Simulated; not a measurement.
# CH2Al (quartet): one geometry, many settings at scale of all distances = 1.000, part 2 of 2

Gaussian basis; the settings change from run to run. The steps go on from the part before.

## (7) BCCD(T) on ROHF/def2-SVP

The input, in.yaml:

```yaml
crystal:
  periodic: [false, false, false]
  atoms:
    - {symbol: Al, position_ang: [0.000000, 0.000000, 0.695038]}
    - {symbol: C, position_ang: [0.000000, 0.000000, -1.252764]}
    - {symbol: H, position_ang: [0.000000, 0.916303, -1.838714]}
    - {symbol: H, position_ang: [0.000000, -0.916304, -1.838714]}
basis:
  gaussian: {orbitals: def2-SVP}
magnetization: {spin_polarized: false, initial_magnetization: 3}
correlation: {method: bccd_t, electrons: all}
```

Launch:

```sh
> dft run in.yaml --threads 1 --pin off --events-out ev --progress --plain --max-ram 2393MiB
```

What it wrote:

```text
Functional definition: HF
  name "HF"
  cite "Fock, Z. Phys. 61, 126 (1930) doi:10.1007/BF01340294"
  parent pbe
  exchange = exact_x
  correlation = 0
412 factors; integrals over basis functions are off by at most 8.4e-4 eV
mean field evaluation 1: about -7637.6619 eV, gradient 1.2e1 eV
mean field evaluation 2: about -7637.6642 eV, gradient 1.2e1 eV
mean field evaluation 4: about -7638.6782 eV, gradient 2.6e0 eV
mean field evaluation 8: about -7638.7491 eV, gradient 1.5e-3 eV
mean field evaluation 16: about -7638.7459 eV, gradient 1.5e-1 eV
mean field evaluation 32: about -7638.7491 eV, gradient 3.7e-2 eV
mean field evaluation 64: about -7635.2694 eV, gradient 2.2e-1 eV
mean field evaluation 96: about -7632.1680 eV, gradient 4.7e0 eV
mean field evaluation 128: about -7638.7491 eV, gradient 8.5e-3 eV
mean field -7638.74911786 eV, -280.7188523512 hartree, gradient 3.3e-6 eV, S^2 3.750000; 7 other end points of the search recorded, 0 dependent functions left out
mean field evaluation 160: about -7638.8067 eV, gradient 9.3e-1 eV
determinant -7638.74911786 eV, -280.7188523512 hartree, with singles and doubles -7643.65347145 eV, -280.8990840215 hartree
determinant -7638.24772399 eV, -280.7004264662 hartree, with singles and doubles -7643.11381865 eV, -280.8792521468 hartree
determinant -7635.27193003 eV, -280.5910680554 hartree, with singles and doubles -7640.40724798 eV, -280.7797875092 hartree
determinant -7638.74911786 eV, -280.7188523512 hartree, with singles and doubles -7643.65382172 eV, -280.8990968934 hartree
determinant -7638.24772399 eV, -280.7004264662 hartree, with singles and doubles -7643.11386187 eV, -280.8792537351 hartree
mean field evaluation 192: about -7638.7491 eV, gradient 1.5e-6 eV
reference -7638.74911786 eV, -280.7188523512 hartree; 12, 9 occupied and 30, 33 virtual orbitals, 412 factors
second order -4.19217891 eV of doubles, -0.06036693 eV of singles
cycle   1  -4.90077773 eV  change    3.9e-3 eV  update   6.5e-3
cycle   2  -4.90112189 eV  change   -3.4e-4 eV  update   2.1e-3
cycle   3  -4.90025946 eV  change    8.6e-4 eV  update   1.3e-3
cycle   4  -4.90027463 eV  change   -1.5e-5 eV  update   6.1e-4
cycle   5  -4.90050533 eV  change   -2.3e-4 eV  update   2.6e-4
cycle   6  -4.90050507 eV  change    2.6e-7 eV  update   1.1e-4
cycle   7  -4.90052423 eV  change   -1.9e-5 eV  update   3.6e-5
cycle   8  -4.90053137 eV  change   -7.1e-6 eV  update   9.4e-6
perturbative correction -0.14154374 eV, -0.0052016367 hartree
Total energy: -7643.79119297 eV, -280.9041451940 hartree
```

Wall time 4.2 s (1 thread of Intel Xeon 6975P-C, shared host).

From the report: correlation -5.0421 eV; largest double amplitude 0.04.

## (8) HF/6-31G

Edit in.yaml of step 7 so:

```diff
@@ -8,4 +8,5 @@
 basis:
-  gaussian: {orbitals: def2-SVP}
-magnetization: {spin_polarized: false, initial_magnetization: 3}
-correlation: {method: bccd_t, electrons: all}
+  gaussian: {orbitals: 6-31G}
+magnetization: {spin_polarized: true, initial_magnetization: 3}
+hamiltonian: {xc: hf}
+output: {forces: true, orbitals: {seedname: orbitals}}
```

Same command.

What it wrote:

```text
Functional definition: HF
  name "HF"
  cite "Fock, Z. Phys. 61, 126 (1930) doi:10.1007/BF01340294"
  parent pbe
  exchange = exact_x
  correlation = 0
329 factors; integrals over basis functions are off by at most 2.7e-4 eV
mean field evaluation 1: about -7639.7235 eV, gradient 8.9e0 eV
mean field evaluation 2: about -7639.7250 eV, gradient 8.9e0 eV
mean field evaluation 4: about -7640.7174 eV, gradient 1.7e0 eV
mean field evaluation 8: about -7640.8097 eV, gradient 1.4e-1 eV
mean field evaluation 16: about -7640.6025 eV, gradient 5.1e-1 eV
mean field evaluation 32: about -7640.7947 eV, gradient 1.1e0 eV
mean field -7640.81061098 eV, -280.7946108260 hartree, gradient 1.0e-5 eV, S^2 3.761832; 3 other end points of the search recorded, 0 dependent functions left out
the calculation of the forces begins
reference -7640.81061098 eV, -280.7946108260 hartree; 12, 9 occupied and 14, 17 virtual orbitals, 329 factors
Total energy: -7640.81061098 eV, -280.7946108260 hartree
Atom 0 at     0.000000     0.000000     0.695038 Å, force    -0.000000     0.000000     0.501597 eV/Å
Atom 1 at     0.000000     0.000000    -1.252764 Å, force     0.000000     0.000000    -0.836647 eV/Å
Atom 2 at     0.000000     0.916303    -1.838714 Å, force    -0.000000    -0.328449     0.167525 eV/Å
Atom 3 at     0.000000    -0.916304    -1.838714 Å, force     0.000000     0.328449     0.167525 eV/Å
Dipole moment:    -0.000000     0.000000     0.026578 e Å
```

Wall time 0.24 s (1 thread of Intel Xeon 6975P-C, shared host).

From the report: ⟨S²⟩ of the determinant 3.762 (pure quartet: 3.75).

## (9) MP2 on ROHF/def2-SVP

Edit in.yaml of step 8 so:

```diff
@@ -8,5 +8,5 @@
 basis:
-  gaussian: {orbitals: 6-31G}
-magnetization: {spin_polarized: true, initial_magnetization: 3}
-hamiltonian: {xc: hf}
-output: {forces: true, orbitals: {seedname: orbitals}}
+  gaussian: {orbitals: def2-SVP}
+magnetization: {spin_polarized: false, initial_magnetization: 3}
+hamiltonian: {pseudopotentials: {relativity: none}}
+correlation: {method: mp2, electrons: valence}
```

The command is unchanged.

What it wrote:

```text
Functional definition: HF
  name "HF"
  cite "Fock, Z. Phys. 61, 126 (1930) doi:10.1007/BF01340294"
  parent pbe
  exchange = exact_x
  correlation = 0
412 factors; integrals over basis functions are off by at most 8.4e-4 eV
mean field evaluation 1: about -7637.6619 eV, gradient 1.2e1 eV
mean field evaluation 2: about -7637.6642 eV, gradient 1.2e1 eV
mean field evaluation 4: about -7638.6782 eV, gradient 2.6e0 eV
mean field evaluation 8: about -7638.7491 eV, gradient 1.5e-3 eV
mean field evaluation 16: about -7638.2477 eV, gradient 7.2e-4 eV
mean field evaluation 32: about -7638.7472 eV, gradient 2.6e-1 eV
mean field -7638.74911786 eV, -280.7188523512 hartree, gradient 3.3e-6 eV, S^2 3.750000; 6 other end points of the search recorded, 0 dependent functions left out
mean field evaluation 64: about -7638.4070 eV, gradient 9.2e-4 eV
6 core orbitals not correlated: weight in the atoms' cores, before any rotation towards them, 1.000 or more for the frozen orbitals, at most 0.000 for the correlated occupied ones
reference -7638.74911786 eV, -280.7188523512 hartree; 6, 3 occupied and 30, 33 virtual orbitals, 412 factors
second order -3.90546170 eV of doubles, -0.05936613 eV of singles
Total energy: -7642.71394568 eV, -280.8645570863 hartree
```

It took 0.42 s on 1 thread of Intel Xeon 6975P-C, shared host.

## (10) CISD/def2-SVPD

Edit in.yaml of step 9 so:

```diff
@@ -8,5 +8,5 @@
 basis:
-  gaussian: {orbitals: def2-SVP}
+  gaussian: {orbitals: def2-SVPD}
 magnetization: {spin_polarized: false, initial_magnetization: 3}
-hamiltonian: {pseudopotentials: {relativity: none}}
-correlation: {method: mp2, electrons: valence}
+correlation: {active_space: {ras: {orbitals: [3, 3, 48], electrons: 9, max_holes: 2, max_particles: 2}, fixed_orbitals: true}}
+output: {forces: true}
```

The command is unchanged.

What it wrote:

```text
Functional definition: HF
  name "HF"
  cite "Fock, Z. Phys. 61, 126 (1930) doi:10.1007/BF01340294"
  parent pbe
  exchange = exact_x
  correlation = 0
574 factors; integrals over basis functions are off by at most 1.1e-3 eV
mean field evaluation 1: about -7637.6820 eV, gradient 1.2e1 eV
mean field evaluation 2: about -7637.6898 eV, gradient 1.2e1 eV
mean field evaluation 4: about -7638.7715 eV, gradient 2.7e0 eV
mean field evaluation 8: about -7638.8451 eV, gradient 1.7e-1 eV
mean field evaluation 16: about -7638.3955 eV, gradient 5.2e-1 eV
mean field evaluation 32: about -7638.8399 eV, gradient 2.0e-1 eV
mean field -7638.84572549 eV, -280.7224026161 hartree, gradient 4.3e-6 eV, S^2 3.750000; 6 other end points of the search recorded, 0 dependent functions left out
reference -7638.84572549 eV, -280.7224026161 hartree; 12, 9 occupied and 48, 51 virtual orbitals, 574 factors
state -7643.46530035 eV, -280.8921688610 hartree
the calculation of the forces begins
Total energy: -7643.46530035 eV, -280.8921688610 hartree
Atom 0 at     0.000000     0.000000     0.695038 Å, force    -0.000000    -0.000000     0.182777 eV/Å
Atom 1 at     0.000000     0.000000    -1.252764 Å, force    -0.000000     0.000000     0.188447 eV/Å
Atom 2 at     0.000000     0.916303    -1.838714 Å, force     0.000000     0.181547    -0.185612 eV/Å
Atom 3 at     0.000000    -0.916304    -1.838714 Å, force     0.000000    -0.181547    -0.185612 eV/Å
Dipole moment:    -0.000000     0.000000    -0.086745 e Å
```

Wall time 11 s (1 thread of Intel Xeon 6975P-C, shared host); peak memory 0.38 GiB.

From the report: 72,159 determinants.

## (11) All runs side by side

Where basis and cores are those of an earlier FCI/6-31G run (-7643.7927 eV), and the state is the same kind, the miss against it is given.

```
                                                         level         correlated  functions  energy (eV)  from FCI (meV)    time
                 CASSCF(5,4)/6-31G (lowest root of an average)                            26   -7640.4700                  0.42 s
                             CCSDT(Q)/6-31G (on PBE0 orbitals)  outside noble gas         26   -7643.7519            40.9   2.7 s
NEVPT4(SD)(3,8)/6-31G (mean of several states, relativity set)  outside noble gas         26   -7652.1971                     3 s
               CASCI(7,5)/6-31G (excited root 1 of an average)                            26   -7635.8289                  0.54 s
                                         MP2 on UHF/def2-mTZVP  outside noble gas         47   -7645.7335                   1.1 s
                                      BCCD(T) on ROHF/def2-SVP                all         42   -7643.7912                   4.2 s
                                                      HF/6-31G                            26   -7640.8106          2982.1  0.24 s
                                          MP2 on ROHF/def2-SVP            valence         42   -7642.7139                  0.42 s
                                                CISD/def2-SVPD            valence         60   -7643.4653                    11 s
```

## (12) What came out

This closing draws on all 2 parts.

```
quantity                 value
    runs                     9
quickest      HF/6-31G, 0.24 s
 slowest  CISD/def2-SVPD, 11 s
```

In words: Total energies in different bases, with other cores or another treatment of relativity can't be set against each other. CISD/def2-SVPD took 44 times as long as HF/6-31G; the jobs differ in more than the method. Hartree-Fock, CASSCF and CASCI lack dynamic correlation by design. Cores frozen from Kohn-Sham orbitals shift the total energy.
